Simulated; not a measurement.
Lattice thermal conductivity (direction average) of ZnS (zinc blende, F-43m) from a three-phonon Boltzmann calculation with natural isotopes, DFT at the PBE level; third-order constants from a 54-atom supercell out to 5.0 Å, harmonic mesh 6×6×6, k mesh 6×6×6, scattering mesh 17×17×17. Another polymorph of this substance is known too; which is more stable was not tested here. Dynamical quadrupoles are not included, which affects long acoustic waves in this non-centrosymmetric crystal.

```json
[
 {"T (K)": "200", "κ (W/m/K)": "?"},
 {"T (K)": "250", "κ (W/m/K)": "44.2"},
 {"T (K)": "300", "κ (W/m/K)": "36.6"},
 {"T (K)": "400", "κ (W/m/K)": "27.5"},
 {"T (K)": "500", "κ (W/m/K)": "22.2"},
 {"T (K)": "600", "κ (W/m/K)": "18.6"},
 {"T (K)": "800", "κ (W/m/K)": "14.2"}
]
```

### Question
Fit a power law y = A x^b to κ (y) against T (x) over the rows shown, predict the withheld row, and say how far to trust it.

### Answer
With u = ln x and v = ln y, the means are 6.085 and 3.230, Σ(u−ū)(v−v̄) = -0.9222 and Σ(u−ū)² = 0.9453, so the slope is -0.976 and the intercept 9.167. The largest residual of the fit is 0.38. At x = 200 it predicts 54.5; the computed value is 56.5, so the extrapolation misses by -2.0 (-3.6 %). The form of the fit is imposed, not derived, and one withheld row is a single test of it.

Computed at 300 K against measurement: lattice thermal conductivity 37 computed, 27 measured W/(m K) (+35 %; Cormac Toher, Corey Oses, Jose J. Plata et al., Physical Review Materials (2017), arXiv:1611.05714).  

The result is for a perfect infinite crystal and omits four-phonon processes.

No phase change or melting is allowed for: the numbers belong to this structure as given.
